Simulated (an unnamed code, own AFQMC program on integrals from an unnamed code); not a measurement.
# NH (triplet): quantum Monte Carlo beside coupled cluster, cc-pVQZ

Aim: compute NH (triplet) with auxiliary-field quantum Monte Carlo on the same integrals as coupled cluster, and set the energies side by side.

Program: unnamed code, Gaussian basis, and an in-house AFQMC program on its integrals; all values are calculated. Level of theory: cc-pVQZ, frozen cores. These are calculated values, not measurements.

To be run: PBE (unrestricted); r2SCAN (unrestricted); PBE0 (unrestricted); B3LYP (unrestricted); wB97M-V (unrestricted); B2PLYP (unrestricted); CCSD(T) on UHF; CCSDT(Q) on UHF; Phaseless AFQMC, CISD trial on UHF; Phaseless AFQMC, single-determinant trial on UHF; Free-projection AFQMC, CISD trial on UHF.

2 further runs of the same task are left out: 2 that didn't finish.

### 1 The system

The geometry is a PBE0/def2-TZVP stationary point (not a proven minimum) of the parent state, kept for this charge and spin.

2 atoms, charge 0, spin multiplicity 3.

Atoms are counted from 1 here; the program's logs count them from 0.

Bond lengths: N1–H2 1.039 Å.

### 2 PBE (unrestricted)

Input file in.yaml:

```yaml
crystal:
  periodic: [false, false, false]
  atoms:
    - {symbol: N, position_ang: [0.000000, 0.000000, 0.000000]}
    - {symbol: H, position_ang: [0.000000, 0.000000, 1.038535]}
basis:
  gaussian: {orbitals: cc-pVQZ}
magnetization: {spin_polarized: true, initial_magnetization: 2}
hamiltonian: {xc: {name: PBE}}
output: {orbitals: {seedname: orbitals}}
```

Run with:

```
dft run in.yaml --threads 1 --pin off --events-out ev --progress --plain --max-ram 8192MiB --backend cpu
```

What it wrote:

```text
Functional definition: PBE
  name "PBE"
  cite "Perdew, Burke & Ernzerhof, Phys. Rev. Lett. 77, 3865 (1996) doi:10.1103/PhysRevLett.77.3865"
  parent pbe
  parameter kappa = 0.804
  parameter beta = 0.06672455060314922
  exchange = pbe_x(kappa = kappa, mu = beta*pi^2/3)
  correlation = pbe_c(beta = beta)
249 factors; their error is unknown
mean field evaluation 1: about -1500.0181 eV, gradient 1.8e1 eV
mean field evaluation 2: about -1499.0624 eV, gradient 2.3e1 eV
mean field evaluation 4: about -1501.3651 eV, gradient 3.1e-1 eV
mean field evaluation 8: about -1501.3608 eV, gradient 4.9e-4 eV
mean field -1501.36079835 eV, -55.1739916804 hartree, gradient 2.0e-5 eV, S^2 2.004891; 0 other end points of the search recorded, 0 dependent functions left out
reference -1501.36082014 eV, -55.1739924812 hartree; 5, 3 occupied and 80, 82 virtual orbitals, 249 factors
Total energy: -1501.36082014 eV, -55.1739924812 hartree
```

It took 0.58 s on 1 thread, shared host; peak memory 1.8 GiB.

From the report: ⟨S²⟩ of the determinant 2.005 (pure triplet: 2.00).

### 3 r2SCAN (unrestricted)

in.yaml, as its differences from that of step 2:

```diff
@@ -8,3 +8,2 @@
 magnetization: {spin_polarized: true, initial_magnetization: 2}
-hamiltonian: {xc: {name: PBE}}
-output: {orbitals: {seedname: orbitals}}
+hamiltonian: {xc: {name: r2SCAN}}
```

Launched as before.

What it wrote:

```text
Functional definition: r2SCAN
  name "r2SCAN"
  cite "Furness, Kaplan, Ning, Perdew & Sun, J. Phys. Chem. Lett. 11, 8208 (2020) doi:10.1021/acs.jpclett.0c02405"
  cite "Furness, Kaplan, Ning, Perdew & Sun, J. Phys. Chem. Lett. 11, 9248 (2020) doi:10.1021/acs.jpclett.0c03077"
  parent r2scan
  parameter k0 = 0.174
  parameter k1 = 0.065
  parameter a1 = 4.9479
  exchange = r2scan_x(k0 = k0, k1 = k1, a1 = a1)
  correlation = r2scan_c
249 factors; their error is unknown
mean field evaluation 1: about -1501.4903 eV, gradient 1.6e1 eV
mean field evaluation 2: about -1501.4031 eV, gradient 1.6e1 eV
mean field evaluation 4: about -1502.5229 eV, gradient 2.4e-1 eV
mean field evaluation 8: about -1502.5177 eV, gradient 3.7e-3 eV
mean field -1502.51772700 eV, -55.2165080243 hartree, gradient 4.4e-5 eV, S^2 2.008794; 0 other end points of the search recorded, 0 dependent functions left out
reference -1502.51773341 eV, -55.2165082596 hartree; 5, 3 occupied and 80, 82 virtual orbitals, 249 factors
Total energy: -1502.51773341 eV, -55.2165082596 hartree
```

Run time: 1.1 s. Hardware: 1 thread, shared host; peak memory 1.8 GiB.

From the report: ⟨S²⟩ of the determinant 2.009 (pure triplet: 2.00).

### 4 PBE0 (unrestricted)

in.yaml, as its differences from that of step 3:

```diff
@@ -8,2 +8,3 @@
 magnetization: {spin_polarized: true, initial_magnetization: 2}
-hamiltonian: {xc: {name: r2SCAN}}
+hamiltonian: {xc: {name: PBE0}}
+output: {orbitals: {seedname: orbitals}}
```

Launched as before.

What it wrote:

```text
Functional definition: PBE0
  name "PBE0"
  cite "Adamo & Barone, J. Chem. Phys. 110, 6158 (1999) doi:10.1063/1.478522"
  cite "Perdew, Burke & Ernzerhof, Phys. Rev. Lett. 77, 3865 (1996) doi:10.1103/PhysRevLett.77.3865"
  parent pbe
  parameter a = 0.25
  parameter kappa = 0.804
  parameter beta = 0.06672455060314922
  exchange = (1 - a)*pbe_x(kappa = kappa, mu = beta*pi^2/3) + a*exact_x
  correlation = pbe_c(beta = beta)
249 factors; their error is unknown
mean field evaluation 1: about -1500.8603 eV, gradient 1.4e1 eV
mean field evaluation 2: about -1501.0201 eV, gradient 1.2e1 eV
mean field evaluation 4: about -1501.5761 eV, gradient 8.5e-2 eV
mean field evaluation 8: about -1501.5722 eV, gradient 1.0e-3 eV
mean field -1501.57221492 eV, -55.1817610960 hartree, gradient 4.9e-6 eV, S^2 2.006243; 0 other end points of the search recorded, 0 dependent functions left out
reference -1501.57223169 eV, -55.1817617126 hartree; 5, 3 occupied and 80, 82 virtual orbitals, 249 factors
Total energy: -1501.57223169 eV, -55.1817617126 hartree
```

Run time: 0.55 s. Hardware: 1 thread, shared host; peak memory 1.8 GiB.

From the report: ⟨S²⟩ of the determinant 2.006 (pure triplet: 2.00).

### 5 B3LYP (unrestricted)

in.yaml, as its differences from that of step 4:

```diff
@@ -8,3 +8,2 @@
 magnetization: {spin_polarized: true, initial_magnetization: 2}
-hamiltonian: {xc: {name: PBE0}}
-output: {orbitals: {seedname: orbitals}}
+hamiltonian: {xc: {name: B3LYP}}
```

Same command.

What it wrote:

```text
Functional definition: B3LYP
  name "B3LYP"
  cite "Stephens, Devlin, Chabalowski & Frisch, J. Phys. Chem. 98, 11623 (1994) doi:10.1021/j100096a001"
  cite "Becke, Phys. Rev. A 38, 3098 (1988) doi:10.1103/PhysRevA.38.3098"
  cite "Lee, Yang & Parr, Phys. Rev. B 37, 785 (1988) doi:10.1103/PhysRevB.37.785"
  cite "Vosko, Wilk & Nusair, Can. J. Phys. 58, 1200 (1980) doi:10.1139/p80-159"
  parameter a0 = 0.2
  parameter ax = 0.72
  parameter ac = 0.81
  exchange = (1 - a0 - ax)*slater_x + ax*b88_x + a0*exact_x
  correlation = (1 - ac)*vwn_rpa_c + ac*lyp_c
249 factors; their error is unknown
mean field evaluation 1: about -1502.4439 eV, gradient 1.5e1 eV
mean field evaluation 2: about -1502.4188 eV, gradient 1.5e1 eV
mean field evaluation 4: about -1503.3677 eV, gradient 1.0e-1 eV
mean field evaluation 8: about -1503.3638 eV, gradient 7.2e-3 eV
mean field -1503.36378982 eV, -55.2476002594 hartree, gradient 2.2e-5 eV, S^2 2.005499; 0 other end points of the search recorded, 0 dependent functions left out
reference -1503.36393214 eV, -55.2476054896 hartree; 5, 3 occupied and 80, 82 virtual orbitals, 249 factors
Total energy: -1503.36393214 eV, -55.2476054896 hartree
```

Wall time 0.63 s (1 thread, shared host); peak memory 1.8 GiB.

From the report: ⟨S²⟩ of the determinant 2.005 (pure triplet: 2.00).

### 6 wB97M-V (unrestricted)

in.yaml, as its differences from that of step 5:

```diff
@@ -8,2 +8,3 @@
 magnetization: {spin_polarized: true, initial_magnetization: 2}
-hamiltonian: {xc: {name: B3LYP}}
+hamiltonian: {xc: {name: wB97M-V}}
+output: {orbitals: {seedname: orbitals}}
```

Same command.

What it wrote:

```text
Functional definition: wB97M-V
  name "wB97M-V"
  cite "Mardirossian & Head-Gordon, J. Chem. Phys. 144, 214110 (2016) doi:10.1063/1.4952647"
  cite "Becke, J. Chem. Phys. 107, 8554 (1997) doi:10.1063/1.475007"
  cite "Vydrov & Van Voorhis, J. Chem. Phys. 133, 244103 (2010) doi:10.1063/1.3521275"
  # Of w^i u^j: cxij and so on, Table III.
  parameter omega = 0.3/bohr
  parameter cx = 0.15
  parameter cx01 = 1.007
  parameter cx10 = 0.259
  parameter css00 = 0.443
  parameter css04 = -1.437
  parameter css10 = -4.535
  parameter css20 = -3.390
  parameter css43 = 4.278
  parameter cos00 = 1.000
  parameter cos10 = 1.358
  parameter cos20 = 2.924
  parameter cos21 = -8.812
  parameter cos60 = -1.390
  parameter cos61 = 9.142
  parameter b = 6.0
  parameter c = 0.01
  gx(w, u) = 1 - cx + cx01*u + cx10*w
  gss(w, u) = css00 + css04*u^4 + css10*w + css20*w^2 + css43*w^4*u^3
  gos(w, u) = cos00 + cos10*w + (cos20 + cos21*u)*w^2 + (cos60 + cos61*u)*w^6
  exchange = spin_sum(e_x_unif_sr(omega)*gx(b97_w, b97_u_x)) + cx*exact_x_sr(omega) + exact_x_lr(omega)
  correlation = spin_sum(e_c_pw_mod_same_spin*gss(b97_w, b97_u_same))
      + integral(e_c_pw_mod_opposite_spin*gos(b97_w_opposite, b97_u_opposite)) + vv10(b, c)
249 factors; their error is unknown
65 factors; integrals over basis functions are off by at most 2.3e-5 eV
mean field evaluation 1: about -1502.2672 eV, gradient 1.1e1 eV
mean field evaluation 2: about -1502.5752 eV, gradient 6.1e0 eV
mean field evaluation 4: about -1502.7143 eV, gradient 1.2e-1 eV
mean field evaluation 8: about -1502.7099 eV, gradient 1.3e-2 eV
mean field -1502.70993385 eV, -55.2235714957 hartree, gradient 5.2e-5 eV, S^2 2.005783; 0 other end points of the search recorded, 0 dependent functions left out
reference -1502.70995561 eV, -55.2235722954 hartree; 5, 3 occupied and 80, 82 virtual orbitals, 249 factors
Total energy: -1502.70995561 eV, -55.2235722954 hartree
```

Wall time 1.5 s (1 thread, shared host); peak memory 1.8 GiB.

From the report: ⟨S²⟩ of the determinant 2.006 (pure triplet: 2.00).

### 7 B2PLYP (unrestricted)

in.yaml, as its differences from that of step 6:

```diff
@@ -8,3 +8,3 @@
 magnetization: {spin_polarized: true, initial_magnetization: 2}
-hamiltonian: {xc: {name: wB97M-V}}
-output: {orbitals: {seedname: orbitals}}
+hamiltonian: {xc: {name: B2PLYP}}
+correlation: {electrons: outside_noble_gas}
```

Same command.

What it wrote:

```text
Functional definition: B2PLYP
  name "B2PLYP"
  cite "Grimme, J. Chem. Phys. 124, 034108 (2006) doi:10.1063/1.2148954"
  cite "Becke, Phys. Rev. A 38, 3098 (1988) doi:10.1103/PhysRevA.38.3098"
  cite "Lee, Yang & Parr, Phys. Rev. B 37, 785 (1988) doi:10.1103/PhysRevB.37.785"
  parameter a = 0.53
  parameter c = 0.27
  exchange = (1 - a)*b88_x + a*exact_x
  correlation = (1 - c)*lyp_c + c*(mp2_os + mp2_ss)
503 factors; integrals over basis functions are off by at most 9.8e-4 eV
mean field evaluation 1: about -1500.5459 eV, gradient 1.0e1 eV
mean field evaluation 2: about -1500.5464 eV, gradient 1.0e1 eV
mean field evaluation 4: about -1500.9629 eV, gradient 9.1e-1 eV
mean field evaluation 8: about -1500.9671 eV, gradient 5.8e-3 eV
mean field evaluation 16: about -1500.9671 eV, gradient 1.1e-6 eV
mean field -1500.96710964 eV, -55.1595238872 hartree, gradient 1.1e-6 eV, S^2 2.008460; 0 other end points of the search recorded, 0 dependent functions left out
1 core orbitals not correlated: weight in the atoms' cores, before any rotation towards them, 1.000 or more for the frozen orbitals, at most 0.000 for the correlated occupied ones
reference -1500.96720186 eV, -55.1595272764 hartree; 4, 2 occupied and 80, 82 virtual orbitals, 503 factors
second order -4.79544278 eV of doubles, -0.00000000 eV of singles
Total energy: -1502.26197142 eV, -55.2071091798 hartree
```

It took 1 s on 1 thread, shared host; peak memory 1.8 GiB.

From the report: ⟨S²⟩ of the determinant 2.008 (pure triplet: 2.00).

### 8 CCSD(T) on UHF

in.yaml, as its differences from that of step 7:

```diff
@@ -8,3 +8,2 @@
 magnetization: {spin_polarized: true, initial_magnetization: 2}
-hamiltonian: {xc: {name: B2PLYP}}
-correlation: {electrons: outside_noble_gas}
+correlation: {method: ccsd_t, electrons: outside_noble_gas, hamiltonian_folder: ham}
```

Run with:

```
dft run in.yaml --threads 1 --pin off --events-out ev --progress --plain --max-ram 24576MiB --backend cuda --devices 0, --max-vram 18GiB
```

What it wrote:

```text
Functional definition: HF
  name "HF"
  cite "Fock, Z. Phys. 61, 126 (1930) doi:10.1007/BF01340294"
  parent pbe
  exchange = exact_x
  correlation = 0
503 factors; integrals over basis functions are off by at most 9.8e-4 eV
mean field evaluation 1: about -1495.8279 eV, gradient 8.8e0 eV
mean field evaluation 2: about -1495.8288 eV, gradient 8.8e0 eV
mean field evaluation 4: about -1496.2152 eV, gradient 7.7e-1 eV
mean field evaluation 8: about -1496.2201 eV, gradient 5.3e-4 eV
mean field evaluation 16: about -1496.2201 eV, gradient 9.7e-7 eV
mean field -1496.22010883 eV, -54.9850748251 hartree, gradient 9.7e-7 eV, S^2 2.016230; 0 other end points of the search recorded, 0 dependent functions left out
1 core orbitals not correlated: weight in the atoms' cores, before any rotation towards them, 1.000 or more for the frozen orbitals, at most 0.000 for the correlated occupied ones
reference -1496.22010883 eV, -54.9850748251 hartree; 4, 2 occupied and 80, 82 virtual orbitals, 503 factors
second order -4.01874796 eV of doubles, -0.00000000 eV of singles
cycle   1  -4.34983403 eV  change   -3.3e-1 eV  update   3.6e-2
cycle   2  -4.48083250 eV  change   -1.3e-1 eV  update   1.4e-2
cycle   3  -4.48983987 eV  change   -9.0e-3 eV  update   4.4e-3
cycle   4  -4.48998774 eV  change   -1.5e-4 eV  update   1.6e-3
cycle   5  -4.49041252 eV  change   -4.2e-4 eV  update   6.6e-4
cycle   6  -4.49058653 eV  change   -1.7e-4 eV  update   2.5e-4
cycle   7  -4.49067180 eV  change   -8.5e-5 eV  update   9.6e-5
cycle   8  -4.49065437 eV  change    1.7e-5 eV  update   3.6e-5
cycle   9  -4.49064879 eV  change    5.6e-6 eV  update   1.2e-5
cycle  10  -4.49065108 eV  change   -2.3e-6 eV  update   3.1e-6
perturbative correction -0.12173614 eV, -0.0044737205 hartree
Total energy: -1500.83249605 eV, -55.1545769290 hartree
```

It took 12 s on 1 × H100 (card shared with other runs) with 1 thread, shared host; peak host memory 1.8 GiB.

From the report: ⟨S²⟩ of the determinant 2.016 (pure triplet: 2.00); correlation -4.6124 eV; T1 0.011; largest double amplitude 0.05.

This run also writes the integrals to the folder ham.

(Continued in part 2 of 2.)

Hardware for the timed runs behind this: one thread (processor not recorded), plus one NVIDIA H100 GPU for one of the runs. Some GPUs were shared, and the unnamed code was a development build.
